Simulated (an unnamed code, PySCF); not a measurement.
For cubic BN, r²SCAN-D4 (PAW; the unnamed code) gives:

- lattice parameter a: 3.603 Å
- bulk modulus B0: 398 GPa
- cohesive energy: 6.91 eV/atom

What does CCSD in PySCF (local natural orbitals, GTH pseudopotentials with an all-electron correction by MP2, Gaussian basis, extrapolated in k-mesh and basis) give for the same quantities?


- lattice constant a: 3.594 Å (shrinks by 0.2 %)
- bulk modulus: 400 GPa (is nearly the same)
- cohesive energy: 6.73 eV/atom (decreases by 0.18 eV/atom)

For comparison: lattice constant a 3.593 Å (measured, corrected for zero-point motion; as tabulated in Goldzak et al. (2022), arXiv:2208.04865); bulk modulus 410 GPa (measured, 0 K value with the zero-point phonon effect removed, our sources range from 388 to 410; as tabulated in Mejia-Rodriguez and Trickey (2018), arXiv:1807.09216); cohesive energy 6.76 eV/atom (measured, static lattice: zero-point vibration energy added; as tabulated in Mejia-Rodriguez and Trickey (2018), arXiv:1807.09216).

Changes are worked out from the printed values.

Unless a cell is named, each level is at its own relaxed cell (r²SCAN-D4 5.85, CCSD 5.80 Å³/atom).

The unnamed code's density-functional and Hartree–Fock values are scalar-relativistic unless marked +SOC, with PAW data made under PBE.
